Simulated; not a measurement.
# C₂H₂Cl₄: a spread of methods and bases, part 2 of 2

Gaussian basis; the settings change from run to run. Earlier steps stand in the parts before.

**7. wB97M-V/aug-pcseg-2**

Set apart from the defaults: high accuracy.

in.yaml reads:

```yaml
crystal:
  periodic: [false, false, false]
  atoms:
    - {symbol: Cl, position_ang: [-0.884098, -1.532863, 1.256277]}
    - {symbol: C, position_ang: [0.331269, -0.667039, 0.318991]}
    - {symbol: C, position_ang: [-0.197925, 0.606878, -0.323118]}
    - {symbol: Cl, position_ang: [-1.504093, 0.253212, -1.454599]}
    - {symbol: Cl, position_ang: [1.170058, 1.316355, -1.209514]}
    - {symbol: Cl, position_ang: [-0.755671, 1.750296, 0.898733]}
    - {symbol: H, position_ang: [1.151411, -0.400977, 0.983562]}
    - {symbol: H, position_ang: [0.689050, -1.325852, -0.470333]}
basis:
  gaussian: {orbitals: aug-pcseg-2}
hamiltonian: {xc: {name: wB97M-V}}
accuracy: high
output: {forces: true}
```

The run is started by

```console
dft run in.yaml --threads 4 --pin off --events-out ev --progress --plain --max-ram 10444MiB
```

Standard output:

```text
Functional definition: wB97M-V
  name "wB97M-V"
  cite "Mardirossian & Head-Gordon, J. Chem. Phys. 144, 214110 (2016) doi:10.1063/1.4952647"
  cite "Becke, J. Chem. Phys. 107, 8554 (1997) doi:10.1063/1.475007"
  cite "Vydrov & Van Voorhis, J. Chem. Phys. 133, 244103 (2010) doi:10.1063/1.3521275"
  # Of w^i u^j: cxij and so on, Table III.
  parameter omega = 0.3/bohr
  parameter cx = 0.15
  parameter cx01 = 1.007
  parameter cx10 = 0.259
  parameter css00 = 0.443
  parameter css04 = -1.437
  parameter css10 = -4.535
  parameter css20 = -3.390
  parameter css43 = 4.278
  parameter cos00 = 1.000
  parameter cos10 = 1.358
  parameter cos20 = 2.924
  parameter cos21 = -8.812
  parameter cos60 = -1.390
  parameter cos61 = 9.142
  parameter b = 6.0
  parameter c = 0.01
  gx(w, u) = 1 - cx + cx01*u + cx10*w
  gss(w, u) = css00 + css04*u^4 + css10*w + css20*w^2 + css43*w^4*u^3
  gos(w, u) = cos00 + cos10*w + (cos20 + cos21*u)*w^2 + (cos60 + cos61*u)*w^6
  exchange = spin_sum(e_x_unif_sr(omega)*gx(b97_w, b97_u_x)) + cx*exact_x_sr(omega) + exact_x_lr(omega)
  correlation = spin_sum(e_c_pw_mod_same_spin*gss(b97_w, b97_u_same))
      + integral(e_c_pw_mod_opposite_spin*gos(b97_w_opposite, b97_u_opposite)) + vv10(b, c)
5213 factors; integrals over basis functions are off by at most 3.5e-9 eV
840 factors; integrals over basis functions are off by at most 2.6e-9 eV
mean field evaluation 1: about -52194.8373 eV, gradient 2.6e1 eV
mean field evaluation 2: about -52195.5807 eV, gradient 2.1e1 eV
mean field evaluation 4: about -52196.4921 eV, gradient 1.9e0 eV
mean field evaluation 8: about -52196.6809 eV, gradient 1.7e-1 eV
mean field evaluation 16: about -52196.6810 eV, gradient 6.1e-5 eV
mean field -52196.68098165 eV, -1918.1926458946 hartree, gradient 6.1e-8 eV, S^2 0.000000; 0 other end points of the search recorded, 0 dependent functions left out
the calculation of the forces begins
reference -52196.68098966 eV, -1918.1926461887 hartree; 41, 41 occupied and 297, 297 virtual orbitals, 5213 factors
Total energy: -52196.68098966 eV, -1918.1926461887 hartree
Atom 0 at    -0.884098    -1.532863     1.256277 Å, force    -0.152869    -0.086728     0.103805 eV/Å
Atom 1 at     0.331269    -0.667039     0.318991 Å, force     0.288681    -0.048660    -0.060879 eV/Å
Atom 2 at    -0.197925     0.606878    -0.323118 Å, force     0.053135    -0.052583     0.016579 eV/Å
Atom 3 at    -1.504093     0.253212    -1.454599 Å, force    -0.106463    -0.027592    -0.091897 eV/Å
Atom 4 at     1.170058     1.316355    -1.209514 Å, force     0.079117     0.066045    -0.067156 eV/Å
Atom 5 at    -0.755671     1.750296     0.898733 Å, force    -0.045924     0.093480     0.098435 eV/Å
Atom 6 at     1.151411    -0.400977     0.983562 Å, force    -0.083802    -0.023855    -0.081043 eV/Å
Atom 7 at     0.689050    -1.325852    -0.470333 Å, force    -0.031875     0.079893     0.082156 eV/Å
Dipole moment:     0.266313    -0.089336    -0.027860 e Å
```

Wall time 2.6 min (4 threads of Arm Neoverse V1, shared host); peak memory 5.1 GiB.

Largest force 0.299 eV/Å, dipole 1.36 D.

**8. PBE/def2-TZVP**

This run has multiplicity 3, atoms shaken by 0.15 Å, density fitting with def2-universal-jkfit, finite nuclei, a point charge of -1.00 e beside it.

in.yaml reads:

```yaml
crystal:
  periodic: [false, false, false]
  atoms:
    - {symbol: Cl, position_ang: [-0.662996, -1.706614, 1.204525]}
    - {symbol: C, position_ang: [0.283187, -0.924867, 0.427483]}
    - {symbol: C, position_ang: [-0.464541, 0.715138, -0.377757]}
    - {symbol: Cl, position_ang: [-1.498299, 0.184354, -1.592922]}
    - {symbol: Cl, position_ang: [1.090035, 1.196032, -1.073134]}
    - {symbol: Cl, position_ang: [-0.757503, 2.227549, 1.176177]}
    - {symbol: H, position_ang: [1.299652, -0.321852, 0.733190]}
    - {symbol: H, position_ang: [0.929064, -1.543236, -0.527521]}
basis:
  gaussian: {orbitals: def2-TZVP, fitting: {mean_field: def2-universal-jkfit}, nuclear_model: gaussian, point_charges: [{charge: -1.00, position_ang: [4.763, 0.805, 0.865]}]}
magnetization: {spin_polarized: true, initial_magnetization: 2}
hamiltonian: {xc: {name: PBE}}
```

The command is unchanged.

Standard output:

```text
Functional definition: PBE
  name "PBE"
  cite "Perdew, Burke & Ernzerhof, Phys. Rev. Lett. 77, 3865 (1996) doi:10.1103/PhysRevLett.77.3865"
  parent pbe
  parameter kappa = 0.804
  parameter beta = 0.06672455060314922
  exchange = pbe_x(kappa = kappa, mu = beta*pi^2/3)
  correlation = pbe_c(beta = beta)
698 factors; integrals over basis functions are off by at most 5.8e-1 eV
mean field evaluation 1: about -52159.3687 eV, gradient 4.5e1 eV
mean field evaluation 2: about -52116.4796 eV, gradient 9.7e1 eV
mean field evaluation 4: about -52165.2945 eV, gradient 2.5e1 eV
mean field evaluation 8: about -52169.2857 eV, gradient 3.0e0 eV
mean field evaluation 16: about -52169.3579 eV, gradient 2.2e-2 eV
mean field evaluation 32: about -52169.3579 eV, gradient 5.7e-6 eV
mean field evaluation 64: about -52168.8729 eV, gradient 2.7e0 eV
mean field -52169.35790999 eV, -1917.1885415313 hartree, gradient 5.7e-6 eV, S^2 2.003515; 8 other end points of the search recorded, 0 dependent functions left out
reference -52169.35795088 eV, -1917.1885430341 hartree; 42, 40 occupied and 180, 182 virtual orbitals, 698 factors
Total energy: -52169.35795088 eV, -1917.1885430341 hartree
```

Run time: 12 s. Hardware: 4 threads of Arm Neoverse V1, shared host.

⟨S²⟩ 2.004.

**9. HSE06/pcseg-2**

Options: relativity set to scalar, the search for lower states set to off.

in.yaml reads:

```yaml
crystal:
  periodic: [false, false, false]
  atoms:
    - {symbol: Cl, position_ang: [-0.884098, -1.532863, 1.256277]}
    - {symbol: C, position_ang: [0.331269, -0.667039, 0.318991]}
    - {symbol: C, position_ang: [-0.197925, 0.606878, -0.323118]}
    - {symbol: Cl, position_ang: [-1.504093, 0.253212, -1.454599]}
    - {symbol: Cl, position_ang: [1.170058, 1.316355, -1.209514]}
    - {symbol: Cl, position_ang: [-0.755671, 1.750296, 0.898733]}
    - {symbol: H, position_ang: [1.151411, -0.400977, 0.983562]}
    - {symbol: H, position_ang: [0.689050, -1.325852, -0.470333]}
basis:
  gaussian: {orbitals: pcseg-2}
hamiltonian: {xc: {name: HSE06}, pseudopotentials: {relativity: scalar}}
scf: {lower_state_search: off}
```

The command is unchanged.

Standard output, shortened:

```text
Functional definition: HSE06
  name "HSE06"
  cite "Heyd, Scuseria & Ernzerhof, J. Chem. Phys. 118, 8207 (2003) doi:10.1063/1.1564060"
  cite "Krukau, Vydrov, Izmaylov & Scuseria, J. Chem. Phys. 125, 224106 (2006) doi:10.1063/1.2404663"
  cite "Heyd & Scuseria, J. Chem. Phys. 120, 7274 (2004) doi:10.1063/1.1668634"
  cite "Ernzerhof & Perdew, J. Chem. Phys. 109, 3313 (1998) doi:10.1063/1.476928"
  cite "Perdew, Burke & Ernzerhof, Phys. Rev. Lett. 77, 3865 (1996) doi:10.1103/PhysRevLett.77.3865"
  parent pbe
[...]
  # The whole range is PBE's own exchange, as in plane waves. The composition of these papers is wPBEh.
[...]
1516 factors; their error is unknown
87 factors; integrals over basis functions are off by at most 2.6e-7 eV
[...]
mean field -52318.49711237 eV, -1922.6693061285 hartree, gradient 3.7e-6 eV, S^2 0.000000; 0 other end points of the search recorded, 0 dependent functions left out
reference -52318.49715042 eV, -1922.6693075271 hartree; 41, 41 occupied and 183, 183 virtual orbitals, 1516 factors
Total energy: -52318.49715042 eV, -1922.6693075271 hartree
Relativity: scalar
Checks for a lower state left out: stability, starts, cluster_reference, orbital_swaps, neighbouring_geometries, increment
```

Run time: 2.8 s. Hardware: 4 threads of Arm Neoverse V1, shared host; peak memory 0.63 GiB.

**10. PBE-QIDH/cc-pVTZ-DK**

Set apart from the defaults: multiplicity 3.

Changes to in.yaml since step 9:

```diff
@@ -12,4 +12,4 @@
 basis:
-  gaussian: {orbitals: pcseg-2}
-hamiltonian: {xc: {name: HSE06}, pseudopotentials: {relativity: scalar}}
-scf: {lower_state_search: off}
+  gaussian: {orbitals: cc-pVTZ-DK}
+magnetization: {spin_polarized: true, initial_magnetization: 2}
+hamiltonian: {xc: {name: PBE-QIDH}}
```

The command is unchanged.

Standard output, shortened:

```text
Functional definition: PBE-QIDH
  name "PBE-QIDH"
  cite "Brémond, Sancho-García, Pérez-Jiménez & Adamo, J. Chem. Phys. 141, 031101 (2014) doi:10.1063/1.4890314"
  cite "Perdew, Burke & Ernzerhof, Phys. Rev. Lett. 77, 3865 (1996) doi:10.1103/PhysRevLett.77.3865"
[...]
1320 factors; integrals over basis functions are off by at most 8.1e-4 eV
[...]
mean field -52308.80978846 eV, -1922.3133035412 hartree, gradient 4.4e-6 eV, S^2 2.013744; 2 other end points of the search recorded, 0 dependent functions left out
22 core orbitals not correlated: weight in the atoms' cores, before any rotation towards them, 1.000 or more for the frozen orbitals, at most 0.000 for the correlated occupied ones
reference -52308.80980009 eV, -1922.3133039686 hartree; 20, 18 occupied and 182, 184 virtual orbitals, 1320 factors
second order -33.37596548 eV of doubles, -0.00000000 eV of singles
Total energy: -52319.93512192 eV, -1922.7221520047 hartree
Relativity: scalar
```

Run time: 29 s. Hardware: 4 threads of Arm Neoverse V1, shared host; peak memory 0.99 GiB.

⟨S²⟩ 2.014.

**11. The runs in one table**

```
               level  charge  multiplicity              geometry  functions  energy (eV)     time
       PBE/def2-SVPD       0             1                shaken        164   -52156.433    4.2 s
  r2SCAN0/def2-TZVPP       0             1                scaled        258   -52192.344     38 s
    CAM-B3LYP/STO-3G       0             1               relaxed         48   -51622.934   0.85 s
   wB97X/aug-pcseg-2       1             2               relaxed        338   -52188.086  2.1 min
CAM-B3LYP/cc-pVTZ-DK       1             2               relaxed        224   -52344.826     49 s
 wB97M-V/aug-pcseg-2       0             1               relaxed        338   -52196.681  2.6 min
       PBE/def2-TZVP       0             3  shaken, point charge        222   -52169.358     12 s
       HSE06/pcseg-2       0             1               relaxed        224   -52318.497    2.8 s
 PBE-QIDH/cc-pVTZ-DK       0             3               relaxed        224   -52319.935     29 s
```

**12. Results**

The summary covers parts 1 to 2.

```
                                         quantity                         value
                                             runs                             9
                                         quickest      CAM-B3LYP/STO-3G, 0.85 s
                                          slowest  wB97M-V/aug-pcseg-2, 2.6 min
spread of total energies, same state and geometry                      695.6 eV
                  dipole, same state and geometry                1.36 to 1.94 D
```

In words: wB97M-V/aug-pcseg-2 took 181 times as long as CAM-B3LYP/STO-3G. The jobs differ in tasks and options as well as level. Total energies at one charge and spin differ by 696 eV between levels, so only differences within one level mean anything. Some of these runs are scalar-relativistic and others not, which shifts the totals of all-electron atoms past neon by eV; core potentials, where a basis has them, take the core out of the total altogether. At the PBE0-D4/def2-TZVP geometry and in the same state, runs without warnings or point charges leave forces up to 2.33 eV/Å (CAM-B3LYP/STO-3G), against 11.5 eV/Å where the atoms were moved.
